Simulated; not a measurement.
# N2 (nitrogen): CCSD(T)/def2-TZVPPD

What is the vertical ionisation energy of N2 (nitrogen) at CCSD(T)/def2-TZVPPD? 

Program for the calculation: unnamed code.

15 further runs of the same task are left out: 15 set aside as unsound or not needed.

**What was measured.**

NIST CCCBDB quotes, for the gas: vertical ionisation energy 15.58 eV.

The results are compared with them further down.

### Step 1. The structure to begin with

N2 has 2 atoms, charge 0, and is taken as a singlet. As SMILES, `N#N`. The coordinates come from a PBE0-D4/def2-TZVP relaxation.

Bond lengths: N1–N2 1.090 Å.

### Step 2. A single-point energy at CCSD(T)/def2-TZVPPD

input.yaml reads:

```yaml
crystal:
  periodic: [false, false, false]
  atoms:
    - {symbol: N, position_ang: [0.465500, -0.150300, 0.239800]}
    - {symbol: N, position_ang: [-0.465500, 0.150300, -0.239800]}
basis:
  gaussian:
    orbitals: def2-TZVPPD.json
correlation:
  method: ccsd_t
  frozen_orbitals: {"N": 1}
accuracy: high
scf:
  omitted_lower_state_checks: [cluster_reference, increment]
```

The basis set def2-TZVPPD is read from a file made from the Basis Set Exchange's data (not shown).

Launch:

```sh
$ dft run input.yaml --threads 1 --pin off --max-ram 3480MiB --events-out events.jsonl --progress --plain --runs-dir runs
```

Log:

```text
Warning: RAYON_NUM_THREADS=1 ignored (pool sized by the plan → 1); use --threads N
Functional definition: HF
  name "HF"
  exchange = exact_x
  correlation = 0
these checks for a lower state are left out or cut short: cluster_reference, increment
1022 factors; integrals over basis functions are off by at most 3.0e-9 eV
mean field evaluation 1: about -2965.4601 eV, gradient 1.1e1 eV
mean field evaluation 2: about -2965.4626 eV, gradient 1.1e1 eV
mean field evaluation 4: about -2965.7650 eV, gradient 4.6e-1 eV
mean field evaluation 8: about -2965.7656 eV, gradient 3.2e-5 eV
mean field -2965.76558880 eV, -108.9898751201 hartree, gradient 5.8e-8 eV, S^2 0.000000; 0 other end points of the search recorded, 0 dependent functions left out
2 core orbitals not correlated: weight in the atoms' cores, before any rotation towards them, 1.000 or more for the frozen orbitals, at most 0.000 for the correlated occupied ones
reference -2965.76558880 eV, -108.9898751201 hartree; 5, 5 occupied and 67, 67 virtual orbitals, 1022 factors
second order -10.10569863 eV of doubles, -0.00000000 eV of singles
cycle   1  -9.66256002 eV  change    4.4e-1 eV  update   8.1e-2
cycle   2  -10.01471998 eV  change   -3.5e-1 eV  update   2.4e-2
cycle   3  -10.07678727 eV  change   -6.2e-2 eV  update   9.8e-3
cycle   4  -10.07963940 eV  change   -2.9e-3 eV  update   2.3e-3
cycle   5  -10.08151062 eV  change   -1.9e-3 eV  update   5.8e-4
cycle   6  -10.08153075 eV  change   -2.0e-5 eV  update   1.2e-4
cycle   7  -10.08160818 eV  change   -7.7e-5 eV  update   2.6e-5
cycle   8  -10.08161545 eV  change   -7.3e-6 eV  update   6.6e-6
cycle   9  -10.08161153 eV  change    3.9e-6 eV  update   1.5e-6
cycle  10  -10.08161206 eV  change   -5.3e-7 eV  update   4.7e-7
cycle  11  -10.08161254 eV  change   -4.8e-7 eV  update   1.4e-7
cycle  12  -10.08161255 eV  change   -1.1e-8 eV  update   4.9e-8
cycle  13  -10.08161263 eV  change   -7.4e-8 eV  update   2.6e-8
cycle  14  -10.08161150 eV  change    1.1e-6 eV  update   1.5e-7
cycle  15  -10.08161164 eV  change   -1.3e-7 eV  update   4.5e-8
cycle  16  -10.08161149 eV  change    1.4e-7 eV  update   1.8e-8
cycle  17  -10.08161149 eV  change  -1.5e-10 eV  update   4.6e-9
cycle  18  -10.08161149 eV  change    4.3e-9 eV  update   1.3e-9
cycle  19  -10.08161149 eV  change    1.3e-9 eV  update  3.7e-10
cycle  20  -10.08161149 eV  change  -2.3e-10 eV  update  9.5e-11
perturbative correction -0.49669346 eV, -0.0182531481 hartree
Total energy: -2976.34389375 eV, -109.3786206568 hartree
Checks for a lower state left out: cluster_reference, increment
```

Wall time 3.3 s (1 thread of Arm Neoverse V1, shared host); peak memory 0.27 GiB.

### Step 3. The doublet cation

input.yaml reads:

```yaml
crystal:
  periodic: [false, false, false]
  atoms:
    - symbol: N
      position_ang: [0.465500, -0.150300, 0.239800]
    - symbol: "N"
      position_ang: [-0.465500, 0.150300, -0.239800]
basis:
  gaussian: {orbitals: def2-TZVPPD.json}
total_charge: 1
correlation: {method: ccsd_t, frozen_orbitals: {"N": 1}}
scf: {omitted_lower_state_checks: [cluster_reference, increment]}
accuracy: high
magnetization: {spin_polarized: true, initial_magnetization: 1}
```

The basis set def2-TZVPPD is read from a file made from the Basis Set Exchange's data (not shown).

Launch:

```sh
$ dft run input.yaml --threads 1 --pin off --max-ram 3480MiB --events-out events.jsonl --progress --plain --runs-dir runs
```

Log:

```text
Warning: RAYON_NUM_THREADS=1 ignored (pool sized by the plan → 1); use --threads N
[... 4 set-up lines as earlier in the session ...]
these checks for a lower state are left out or cut short: cluster_reference, increment
1022 factors; integrals over basis functions are off by at most 3.0e-9 eV
mean field evaluation 1: about -2949.5165 eV, gradient 1.2e1 eV
mean field evaluation 2: about -2949.5199 eV, gradient 1.2e1 eV
mean field evaluation 4: about -2950.0869 eV, gradient 1.0e0 eV
mean field evaluation 8: about -2950.0939 eV, gradient 9.0e-5 eV
mean field evaluation 16: about -2950.0939 eV, gradient 1.0e-5 eV
mean field evaluation 32: about -2950.2091 eV, gradient 1.2e0 eV
mean field evaluation 64: about -2950.4425 eV, gradient 2.9e-3 eV
mean field evaluation 96: about -2950.4423 eV, gradient 5.4e-2 eV
mean field -2950.58536281 eV, -108.4320121046 hartree, gradient 5.9e-8 eV, S^2 1.116361; 9 other end points of the search recorded, 0 dependent functions left out
2 core orbitals not correlated: weight in the atoms' cores, before any rotation towards them, 1.000 or more for the frozen orbitals, at most 0.000 for the correlated occupied ones
reference -2950.58536281 eV, -108.4320121046 hartree; 5, 4 occupied and 67, 68 virtual orbitals, 1022 factors
second order -8.13200148 eV of doubles, -0.00000000 eV of singles
cycle   1  -8.14290140 eV  change   -1.1e-2 eV  update   1.3e-1
cycle   2  -8.73926846 eV  change   -6.0e-1 eV  update   6.6e-2
cycle   3  -9.23284013 eV  change   -4.9e-1 eV  update   6.0e-2
cycle   4  -9.42654674 eV  change   -1.9e-1 eV  update   3.4e-2
cycle   5  -9.47239436 eV  change   -4.6e-2 eV  update   2.3e-2
cycle   6  -9.55115743 eV  change   -7.9e-2 eV  update   1.7e-2
cycle   7  -9.57731777 eV  change   -2.6e-2 eV  update   7.6e-3
cycle   8  -9.58092935 eV  change   -3.6e-3 eV  update   2.8e-3
cycle   9  -9.58726770 eV  change   -6.3e-3 eV  update   1.2e-3
cycle  10  -9.58485702 eV  change    2.4e-3 eV  update   5.0e-4
cycle  11  -9.58543241 eV  change   -5.8e-4 eV  update   1.5e-4
cycle  12  -9.58527228 eV  change    1.6e-4 eV  update   5.7e-5
cycle  13  -9.58523697 eV  change    3.5e-5 eV  update   1.8e-5
cycle  14  -9.58517274 eV  change    6.4e-5 eV  update   7.7e-6
cycle  15  -9.58517041 eV  change    2.3e-6 eV  update   2.7e-6
cycle  16  -9.58516961 eV  change    8.1e-7 eV  update   1.1e-6
cycle  17  -9.58517328 eV  change   -3.7e-6 eV  update   5.1e-7
cycle  18  -9.58517348 eV  change   -2.0e-7 eV  update   1.1e-7
cycle  19  -9.58517360 eV  change   -1.3e-7 eV  update   4.6e-8
cycle  20  -9.58517296 eV  change    6.4e-7 eV  update   1.1e-7
cycle  21  -9.58517288 eV  change    7.9e-8 eV  update   3.8e-8
cycle  22  -9.58517281 eV  change    7.1e-8 eV  update   1.3e-8
cycle  23  -9.58517279 eV  change    2.6e-8 eV  update   6.3e-9
cycle  24  -9.58517277 eV  change    1.7e-8 eV  update   2.7e-9
cycle  25  -9.58517277 eV  change    2.2e-9 eV  update   1.0e-9
cycle  26  -9.58517277 eV  change   5.0e-10 eV  update  3.8e-10
perturbative correction -0.56702100 eV, -0.0208376374 hartree
Total energy: -2960.73755657 eV, -108.8050983441 hartree
Checks for a lower state left out: cluster_reference, increment
```

It took 9.6 s on 1 thread of Arm Neoverse V1, shared host; peak memory 0.44 GiB.

### Step 4. Summary of results

Level: CCSD(T)/def2-TZVPPD, 2 core orbitals frozen.

| quantity | value |
| --- | --- |
| singlet N2: total energy | -109.37862 Eh |
| singlet N2: correlation energy (2 core orbitals frozen) | -388.7 mEh |
| singlet N2: (T) correction | -18.25 mEh |
| singlet N2: T1 diagnostic | 0.013 |
| doublet cation: total energy | -108.80510 Eh |
| doublet cation: correlation energy (2 core orbitals frozen) | -373.1 mEh |
| doublet cation: (T) correction | -20.84 mEh |
| doublet cation: ⟨S²⟩ of the reference determinant | 1.116 |
| doublet cation: T1 diagnostic | 0.122 |
| vertical ionisation energy (to the doublet cation) | 15.606 eV |

In words: The vertical ionisation energy comes to 15.61 eV (1506 kJ/mol). The measured vertical value is 15.58 eV (NIST CCCBDB): this level is 0.03 eV (0.2 %) too high. The triples (singlet N2) make up 4.7 % of the correlation energy. ⟨S²⟩ (doublet cation) is 1.12 where a pure doublet has 0.75: the reference is spin-contaminated. The T1 diagnostic (doublet cation) of 0.122 is above the customary mark for such species, so a single reference may not serve. The triples (doublet cation) make up 5.6 % of the correlation energy.
